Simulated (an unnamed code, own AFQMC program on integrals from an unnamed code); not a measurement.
# BSiH2 (doublet): AFQMC on the coupled-cluster ladder at scale of all distances = 1.527, cc-pVDZ

How near does AFQMC come to the top of the ladder for BSiH2 (doublet)?

Method: cc-pVDZ, frozen cores; program: unnamed code, Gaussian basis, and an in-house AFQMC program on its integrals; all values are calculated.

To be run: PBE (unrestricted); r2SCAN (unrestricted); PBE0 (unrestricted); B3LYP (unrestricted); wB97M-V (unrestricted); B2PLYP (unrestricted); CCSD(T) on ROHF; CCSDT(Q) on ROHF; Phaseless AFQMC, CISD trial on ROHF; Phaseless AFQMC, single-determinant trial on ROHF; CCSD(T) on UHF; CCSDT(Q) on UHF; Phaseless AFQMC, CISD trial on UHF.

4 further runs of the same task are left out: 4 that didn't finish.

### 1 The system

The geometry derives from a PBE0/def2-TZVP stationary point (not a proven minimum). All distances are scaled together.

4 atoms, charge 0, spin multiplicity 2.

Atoms are counted from 1 here; the program's logs count them from 0.

No contacts short enough for the rule that draws bonds.

### 2 PBE (unrestricted)

in.yaml

```yaml
crystal:
  periodic: [false, false, false]
  atoms:
    - {symbol: Si, position_ang: [-0.129797, 0.000001, 0.754777]}
    - {symbol: B, position_ang: [0.135098, -0.000002, -2.216984]}
    - {symbol: H, position_ang: [1.083825, -1.842842, 1.373851]}
    - {symbol: H, position_ang: [1.083826, 1.842843, 1.373848]}
basis:
  gaussian: {orbitals: cc-pVDZ}
magnetization: {spin_polarized: true, initial_magnetization: 1}
hamiltonian: {xc: {name: PBE}}
output: {orbitals: {seedname: orbitals}}
```

Launch:

```bash
dft run in.yaml --threads 1 --pin off --events-out ev --progress --plain --max-ram 1382MiB
```

What it wrote:

```text
Functional definition: PBE
  name "PBE"
  cite "Perdew, Burke & Ernzerhof, Phys. Rev. Lett. 77, 3865 (1996) doi:10.1103/PhysRevLett.77.3865"
  parent pbe
  parameter kappa = 0.804
  parameter beta = 0.06672455060314922
  exchange = pbe_x(kappa = kappa, mu = beta*pi^2/3)
  correlation = pbe_c(beta = beta)
508 factors; their error is unknown
mean field evaluation 1: about -8569.0540 eV, gradient 1.1e1 eV
mean field evaluation 2: about -8469.6076 eV, gradient 7.7e1 eV
mean field evaluation 4: about -8557.2125 eV, gradient 3.5e1 eV
mean field evaluation 8: about -8571.1699 eV, gradient 1.0e-1 eV
mean field evaluation 16: about -8567.2011 eV, gradient 1.3e1 eV
mean field evaluation 32: about -8570.3421 eV, gradient 8.8e-6 eV
mean field evaluation 64: about -8569.7156 eV, gradient 7.1e-1 eV
mean field evaluation 96: about -8571.1384 eV, gradient 5.4e-1 eV
mean field evaluation 128: about -8566.5291 eV, gradient 8.8e0 eV
mean field -8571.17004616 eV, -314.9846894488 hartree, gradient 1.1e-5 eV, S^2 0.770599; 13 other end points of the search recorded, 0 dependent functions left out
reference -8571.17008329 eV, -314.9846908130 hartree; 11, 10 occupied and 31, 32 virtual orbitals, 508 factors
Total energy: -8571.17008329 eV, -314.9846908130 hartree
```

It took 5.5 s on 1 thread of Arm Neoverse V2, shared host.

From the report: ⟨S²⟩ of the determinant 0.771 (pure doublet: 0.75).

### 3 r2SCAN (unrestricted)

Edit in.yaml of step 2 so:

```diff
@@ -10,3 +10,2 @@
 magnetization: {spin_polarized: true, initial_magnetization: 1}
-hamiltonian: {xc: {name: PBE}}
-output: {orbitals: {seedname: orbitals}}
+hamiltonian: {xc: {name: r2SCAN}}
```

The command is unchanged.

What it wrote, shortened:

```text
Functional definition: r2SCAN
  name "r2SCAN"
  cite "Furness, Kaplan, Ning, Perdew & Sun, J. Phys. Chem. Lett. 11, 8208 (2020) doi:10.1021/acs.jpclett.0c02405"
  cite "Furness, Kaplan, Ning, Perdew & Sun, J. Phys. Chem. Lett. 11, 9248 (2020) doi:10.1021/acs.jpclett.0c03077"
  parent r2scan
[...]
508 factors; their error is unknown
[...]
mean field -8574.83139445 eV, -315.1192415165 hartree, gradient 1.1e-5 eV, S^2 0.812991; 12 other end points of the search recorded, 0 dependent functions left out
reference -8574.83140603 eV, -315.1192419420 hartree; 11, 10 occupied and 31, 32 virtual orbitals, 508 factors
Total energy: -8574.83140603 eV, -315.1192419420 hartree
```

It took 12 s on 1 thread of Arm Neoverse V2, shared host.

From the report: ⟨S²⟩ of the determinant 0.813 (pure doublet: 0.75).

### 4 PBE0 (unrestricted)

Edit in.yaml of step 3 so:

```diff
@@ -10,2 +10,3 @@
 magnetization: {spin_polarized: true, initial_magnetization: 1}
-hamiltonian: {xc: {name: r2SCAN}}
+hamiltonian: {xc: {name: PBE0}}
+output: {orbitals: {seedname: orbitals}}
```

The command is unchanged.

What it wrote, shortened:

```text
Functional definition: PBE0
  name "PBE0"
  cite "Adamo & Barone, J. Chem. Phys. 110, 6158 (1999) doi:10.1063/1.478522"
  cite "Perdew, Burke & Ernzerhof, Phys. Rev. Lett. 77, 3865 (1996) doi:10.1103/PhysRevLett.77.3865"
  parent pbe
[...]
402 factors; integrals over basis functions are off by at most 1.2e-3 eV
[...]
mean field -8571.61774347 eV, -315.0011420215 hartree, gradient 2.1e-5 eV, S^2 0.797439; 5 other end points of the search recorded, 0 dependent functions left out
reference -8571.61777114 eV, -315.0011430380 hartree; 11, 10 occupied and 31, 32 virtual orbitals, 402 factors
Total energy: -8571.61777114 eV, -315.0011430380 hartree
```

Run time: 2.6 s. Hardware: 1 thread of Arm Neoverse V2, shared host.

From the report: ⟨S²⟩ of the determinant 0.797 (pure doublet: 0.75).

### 5 B3LYP (unrestricted)

Edit in.yaml of step 4 so:

```diff
@@ -10,3 +10,2 @@
 magnetization: {spin_polarized: true, initial_magnetization: 1}
-hamiltonian: {xc: {name: PBE0}}
-output: {orbitals: {seedname: orbitals}}
+hamiltonian: {xc: {name: B3LYP}}
```

Launched as before.

What it wrote, shortened:

```text
Functional definition: B3LYP
  name "B3LYP"
  cite "Stephens, Devlin, Chabalowski & Frisch, J. Phys. Chem. 98, 11623 (1994) doi:10.1021/j100096a001"
  cite "Becke, Phys. Rev. A 38, 3098 (1988) doi:10.1103/PhysRevA.38.3098"
  cite "Lee, Yang & Parr, Phys. Rev. B 37, 785 (1988) doi:10.1103/PhysRevB.37.785"
  cite "Vosko, Wilk & Nusair, Can. J. Phys. 58, 1200 (1980) doi:10.1139/p80-159"
[...]
402 factors; integrals over basis functions are off by at most 1.2e-3 eV
[...]
mean field -8577.01741576 eV, -315.1995763181 hartree, gradient 2.6e-5 eV, S^2 0.781539; 5 other end points of the search recorded, 0 dependent functions left out
reference -8577.01766758 eV, -315.1995855721 hartree; 11, 10 occupied and 31, 32 virtual orbitals, 402 factors
Total energy: -8577.01766758 eV, -315.1995855721 hartree
```

Run time: 2.3 s. Hardware: 1 thread of Arm Neoverse V2, shared host.

From the report: ⟨S²⟩ of the determinant 0.782 (pure doublet: 0.75).

### 6 wB97M-V (unrestricted)

Edit in.yaml of step 5 so:

```diff
@@ -10,2 +10,3 @@
 magnetization: {spin_polarized: true, initial_magnetization: 1}
-hamiltonian: {xc: {name: B3LYP}}
+hamiltonian: {xc: {name: wB97M-V}}
+output: {orbitals: {seedname: orbitals}}
```

The command is unchanged.

What it wrote, shortened:

```text
Functional definition: wB97M-V
  name "wB97M-V"
  cite "Mardirossian & Head-Gordon, J. Chem. Phys. 144, 214110 (2016) doi:10.1063/1.4952647"
  cite "Becke, J. Chem. Phys. 107, 8554 (1997) doi:10.1063/1.475007"
  cite "Vydrov & Van Voorhis, J. Chem. Phys. 133, 244103 (2010) doi:10.1063/1.3521275"
  # Of w^i u^j: cxij and so on, Table III.
[...]
  gx(w, u) = 1 - cx + cx01*u + cx10*w
  gss(w, u) = css00 + css04*u^4 + css10*w + css20*w^2 + css43*w^4*u^3
  gos(w, u) = cos00 + cos10*w + (cos20 + cos21*u)*w^2 + (cos60 + cos61*u)*w^6
[...]
      + integral(e_c_pw_mod_opposite_spin*gos(b97_w_opposite, b97_u_opposite)) + vv10(b, c)
402 factors; integrals over basis functions are off by at most 1.2e-3 eV
149 factors; integrals over basis functions are off by at most 1.9e-5 eV
[...]
mean field -8574.87654782 eV, -315.1209008723 hartree, gradient 3.6e-5 eV, S^2 0.783013; 5 other end points of the search recorded, 0 dependent functions left out
reference -8574.87658708 eV, -315.1209023150 hartree; 11, 10 occupied and 31, 32 virtual orbitals, 402 factors
Total energy: -8574.87658708 eV, -315.1209023150 hartree
```

Run time: 8.5 s. Hardware: 1 thread of Arm Neoverse V2, shared host.

From the report: ⟨S²⟩ of the determinant 0.783 (pure doublet: 0.75).

### 7 B2PLYP (unrestricted)

Edit in.yaml of step 6 so:

```diff
@@ -10,3 +10,3 @@
 magnetization: {spin_polarized: true, initial_magnetization: 1}
-hamiltonian: {xc: {name: wB97M-V}}
-output: {orbitals: {seedname: orbitals}}
+hamiltonian: {xc: {name: B2PLYP}}
+correlation: {electrons: outside_noble_gas}
```

Launched as before.

What it wrote, shortened:

```text
Functional definition: B2PLYP
  name "B2PLYP"
  cite "Grimme, J. Chem. Phys. 124, 034108 (2006) doi:10.1063/1.2148954"
  cite "Becke, Phys. Rev. A 38, 3098 (1988) doi:10.1103/PhysRevA.38.3098"
  cite "Lee, Yang & Parr, Phys. Rev. B 37, 785 (1988) doi:10.1103/PhysRevB.37.785"
[...]
402 factors; integrals over basis functions are off by at most 1.2e-3 eV
[...]
mean field -8570.26380272 eV, -314.9513856165 hartree, gradient 2.5e-6 eV, S^2 1.042016; 9 other end points of the search recorded, 0 dependent functions left out
6 core orbitals not correlated: weight in the atoms' cores, before any rotation towards them, 1.000 or more for the frozen orbitals, at most 0.000 for the correlated occupied ones
reference -8570.26396124 eV, -314.9513914418 hartree; 5, 4 occupied and 31, 32 virtual orbitals, 402 factors
second order -4.92807355 eV of doubles, -0.00000000 eV of singles
Total energy: -8571.59454109 eV, -315.0002893498 hartree
```

It took 5.5 s on 1 thread of Arm Neoverse V2, shared host.

From the report: ⟨S²⟩ of the determinant 1.042 (pure doublet: 0.75).

### 8 CCSD(T) on ROHF

Edit in.yaml of step 7 so:

```diff
@@ -9,4 +9,3 @@
   gaussian: {orbitals: cc-pVDZ}
-magnetization: {spin_polarized: true, initial_magnetization: 1}
-hamiltonian: {xc: {name: B2PLYP}}
-correlation: {electrons: outside_noble_gas}
+magnetization: {spin_polarized: false, initial_magnetization: 1}
+correlation: {method: ccsd_t, electrons: outside_noble_gas, hamiltonian_folder: ham}
```

The command is unchanged.

What it wrote, shortened:

```text
Functional definition: HF
  name "HF"
  cite "Fock, Z. Phys. 61, 126 (1930) doi:10.1007/BF01340294"
  parent pbe
[...]
402 factors; integrals over basis functions are off by at most 1.2e-3 eV
[...]
mean field -8555.50400901 eV, -314.4089732023 hartree, gradient 2.4e-6 eV, S^2 0.750000; 18 other end points of the search recorded, 0 dependent functions left out
[...]
determinant -8555.50400901 eV, -314.4089732023 hartree, with singles and doubles -8561.17612259 eV, -314.6174195318 hartree
determinant -8555.06772566 eV, -314.3929400848 hartree, with singles and doubles -8560.69436879 eV, -314.5997154059 hartree
determinant -8555.01724683 eV, -314.3910850221 hartree, with singles and doubles -8560.65618467 eV, -314.5983121655 hartree
determinant -8554.47880326 eV, -314.3712975857 hartree, with singles and doubles -8560.52057607 eV, -314.5933286414 hartree
[...]
determinant -8555.50400901 eV, -314.4089732023 hartree, with singles and doubles -8561.18939178 eV, -314.6179071653 hartree
determinant -8555.06772566 eV, -314.3929400848 hartree, with singles and doubles -8560.69438281 eV, -314.5997159212 hartree
determinant -8555.01724683 eV, -314.3910850221 hartree, with singles and doubles -8560.65560270 eV, -314.5982907785 hartree
unrestricted determinant -8556.14454902 eV, -314.4325126135 hartree, S^2 1.7407
6 core orbitals not correlated: weight in the atoms' cores, before any rotation towards them, 1.000 or more for the frozen orbitals, at most 0.000 for the correlated occupied ones
reference -8555.50400901 eV, -314.4089732023 hartree; 5, 4 occupied and 31, 32 virtual orbitals, 402 factors
second order -3.86335012 eV of doubles, -0.06565655 eV of singles
cycle   1  -5.68537621 eV  change    6.6e-6 eV  update   5.2e-6
[...]
cycle   3  -5.68536495 eV  change    7.7e-6 eV  update   3.5e-6
perturbative correction -0.24454654 eV, -0.0089869194 hartree
Total energy: -8561.43392050 eV, -314.6268934299 hartree
```

Wall time 6 s (1 thread of Arm Neoverse V2, shared host).

From the report: correlation -5.9299 eV; T1 0.061; largest double amplitude 0.10.

This run also writes the integrals to the folder ham.

### 9 CCSDT(Q) on ROHF

Edit in.yaml of step 8 so:

```diff
@@ -10,2 +10,2 @@
 magnetization: {spin_polarized: false, initial_magnetization: 1}
-correlation: {method: ccsd_t, electrons: outside_noble_gas, hamiltonian_folder: ham}
+correlation: {method: ccsdt_q, electrons: outside_noble_gas}
```

Launched as before.

What it wrote, shortened:

```text
Functional definition: HF
  name "HF"
  cite "Fock, Z. Phys. 61, 126 (1930) doi:10.1007/BF01340294"
  parent pbe
[...]
772 factors; integrals over basis functions are off by at most 2.0e-7 eV
[...]
mean field -8555.50402746 eV, -314.4089738802 hartree, gradient 2.0e-6 eV, S^2 0.750000; 18 other end points of the search recorded, 0 dependent functions left out
[...]
determinant -8555.50402746 eV, -314.4089738802 hartree, with singles and doubles -8561.17616619 eV, -314.6174211338 hartree
determinant -8555.06775238 eV, -314.3929410668 hartree, with singles and doubles -8560.69442511 eV, -314.5997174758 hartree
determinant -8555.01726790 eV, -314.3910857964 hartree, with singles and doubles -8560.65623630 eV, -314.5983140629 hartree
determinant -8554.47883604 eV, -314.3712987905 hartree, with singles and doubles -8560.52061899 eV, -314.5933302184 hartree
[...]
determinant -8555.50402746 eV, -314.4089738802 hartree, with singles and doubles -8561.18943614 eV, -314.6179087955 hartree
determinant -8555.06775238 eV, -314.3929410668 hartree, with singles and doubles -8560.69443954 eV, -314.5997180062 hartree
determinant -8555.01726790 eV, -314.3910857964 hartree, with singles and doubles -8560.65565495 eV, -314.5982926986 hartree
[...]
unrestricted determinant -8556.14456455 eV, -314.4325131842 hartree, S^2 1.7407
6 core orbitals not correlated: weight in the atoms' cores, before any rotation towards them, 1.000 or more for the frozen orbitals, at most 0.000 for the correlated occupied ones
reference -8555.50402746 eV, -314.4089738802 hartree; 5, 4 occupied and 31, 32 virtual orbitals, 772 factors
second order -3.86344475 eV of doubles, -0.06565665 eV of singles
cycle   1  -4.88431895 eV  change   -9.5e-1 eV  update   1.3e-1
[...]
cycle  38  -6.02790618 eV  change   -2.2e-7 eV  update   9.3e-7
perturbative correction -0.01983414 eV, -0.0007288911 hartree
Total energy: -8561.55176777 eV, -314.6312242375 hartree
```

It took 24 s on 1 thread of Arm Neoverse V2, shared host; peak memory 0.29 GiB.

From the report: correlation -6.0477 eV; T1 0.075; largest double amplitude 0.11.

### 10 Phaseless AFQMC, CISD trial on ROHF

It reads the integrals that the CCSD(T) run on this determinant wrote.

Launch:

```bash
afqmc ham --method phaseless --trial cisd --walkers 60 --populations 1 --least-time 40 --time-step 0.005 --steps-per-block 50 --equilibration-blocks 40 --max-blocks 300 --target-error 0.00072 --factor-cut 1e-05 --start spin_pure --seed 5754 --release-times 0.24,0.51,0.99,1.62,2.4 --release-step 0.03 --release-every 4 --taylor-order 6
```

What it wrote:

```text
orbitals 36  electrons 5 4  factors 238 of 402
reference energy -314.40897320 Eh
CCSD correlation -0.20893259 Eh in 26 cycles, weight of the determinant in the CISD state 0.7405
energy of the start -314.617906 Eh
 block  time / (1/Eh)  mean weight  energy / Eh
     1     0.250  1.0000  -314.613646
     2     0.500  0.9987  -314.612977
     3     0.750  0.9997  -314.612720
     4     1.000  1.0013  -314.614733
     5     1.250  1.0003  -314.617125
     6     1.500  1.0004  -314.617215
     7     1.750  1.0001  -314.618268
     8     2.000  1.0005  -314.618595
     9     2.250  1.0001  -314.618032
    10     2.500  0.9976  -314.619318
    15     3.750  1.0003  -314.622907
    22     5.500  1.0000  -314.630503
    29     7.250  0.9985  -314.630353
    36     9.000  0.9996  -314.627694
    43    10.750  0.9994  -314.621614
    50    12.500  1.0007  -314.631067
    57    14.250  0.9955  -314.639389
    64    16.000  1.0001  -314.634932
    71    17.750  0.9980  -314.616221
    78    19.500  1.0022  -314.637659
    85    21.250  0.9991  -314.612646
    92    23.000  1.0008  -314.637968
    99    24.750  1.0017  -314.621372
   106    26.500  1.0008  -314.626865
   113    28.250  1.0014  -314.637114
   120    30.000  0.9995  -314.622961
   127    31.750  0.9982  -314.629573
   134    33.500  0.9981  -314.628454
   141    35.250  0.9992  -314.626163
   148    37.000  0.9992  -314.622151
   155    38.750  1.0006  -314.627223
   162    40.500  1.0009  -314.631581
   169    42.250  1.0006  -314.627941
   176    44.000  1.0000  -314.633355
   183    45.750  0.9998  -314.618058
   190    47.500  1.0000  -314.619628
   197    49.250  1.0015  -314.630893
   204    51.000  0.9994  -314.636983
   211    52.750  1.0008  -314.595046
   218    54.500  1.0022  -314.622902
   225    56.250  1.0003  -314.632233
   232    58.000  1.0011  -314.633560
   239    59.750  1.0005  -314.622515
   246    61.500  0.9967  -314.628086
   253    63.250  1.0010  -314.624864
   260    65.000  1.0007  -314.626775
   267    66.750  0.9967  -314.607858
   274    68.500  1.0002  -314.625086
   281    70.250  1.0012  -314.626611
   288    72.000  1.0044  -314.629570
blocks merged  error / Eh  count
     1  0.000457  250
     2  0.000560  125
     4  0.000639  62
     8  0.000662  31
    16  0.000668  15
released: time / (1/Eh)  energy / Eh  error  mean overlap
  0.24  -314.627348  0.000764  0.9922
  0.51  -314.627919  0.000835  0.9888
  0.99  -314.628924  0.000949  0.9829
  1.62  -314.628770  0.001325  0.9995
  2.40  -314.633525  0.001894  0.9567
energy -314.626840 +/- 0.000662 Eh
```

Energy -8561.4325 ± 0.0180 eV. Caveats: constraint bias not in the error.

### 11 Phaseless AFQMC, single-determinant trial on ROHF

It reads the integrals that the CCSD(T) run on this determinant wrote.

Launch:

```bash
afqmc ham --method phaseless --trial hf --walkers 120 --populations 1 --least-time 40 --time-step 0.005 --steps-per-block 20 --equilibration-blocks 160 --max-blocks 600 --target-error 0.00216 --factor-cut 1e-05 --start spin_pure --seed 4767 --taylor-order 6
```

What it wrote:

```text
orbitals 36  electrons 5 4  factors 238 of 402
reference energy -314.40897320 Eh
CCSD correlation -0.20893259 Eh in 26 cycles, weight of the determinant in the CISD state 0.7405
energy of the start -314.408974 Eh
 block  time / (1/Eh)  mean weight  energy / Eh
     1     0.100  1.0003  -314.429154
     2     0.200  1.0011  -314.449394
     3     0.300  1.0016  -314.462898
     4     0.400  1.0005  -314.478472
     5     0.500  1.0005  -314.492679
     6     0.600  1.0006  -314.508429
     7     0.700  1.0006  -314.518470
     8     0.800  1.0015  -314.522748
     9     0.900  1.0021  -314.528556
    10     1.000  1.0000  -314.536367
    20     2.000  0.9999  -314.586806
    39     3.900  1.0016  -314.648326
    58     5.800  0.9995  -314.607012
    77     7.700  0.9994  -314.619894
    96     9.600  1.0000  -314.596746
   115    11.500  0.9995  -314.596961
   134    13.400  0.9995  -314.638080
   153    15.300  0.9999  -314.597582
   172    17.200  0.9997  -314.587063
   191    19.100  1.0000  -314.632319
   210    21.000  1.0001  -314.592999
   229    22.900  1.0004  -314.626134
   248    24.800  0.9977  -314.625948
   267    26.700  1.0015  -314.663702
   286    28.600  1.0011  -314.609022
   305    30.500  0.9993  -314.629588
   324    32.400  1.0013  -314.627961
   343    34.300  0.9994  -314.618808
   362    36.200  1.0016  -314.612646
   381    38.100  1.0009  -314.610585
   400    40.000  1.0004  -314.629020
   419    41.900  0.9998  -314.626902
   438    43.800  0.9998  -314.607882
   457    45.700  0.9990  -314.580659
   476    47.600  0.9999  -314.604155
   495    49.500  1.0009  -314.631800
   514    51.400  1.0017  -314.636569
   533    53.300  1.0009  -314.594760
   552    55.200  0.9934  -314.594511
   571    57.100  1.0002  -314.605588
   590    59.000  1.0010  -314.624203
   609    60.900  1.0004  -314.603912
   628    62.800  1.0010  -314.609309
   647    64.700  0.9991  -314.606350
   666    66.600  1.0003  -314.592461
   685    68.500  1.0001  -314.610409
   704    70.400  1.0001  -314.596838
   723    72.300  1.0003  -314.624385
   742    74.200  0.9990  -314.615045
blocks merged  error / Eh  count
     1  0.000802  600
     2  0.001080  300
     4  0.001456  150
     8  0.001894  75
    16  0.002399  37
    32  0.002808  18
    64  0.002658  9
energy -314.616902 +/- 0.002808 Eh
```

Energy -8561.1620 ± 0.0764 eV. Caveats: constraint bias not in the error.

[end of part 1 of 2]
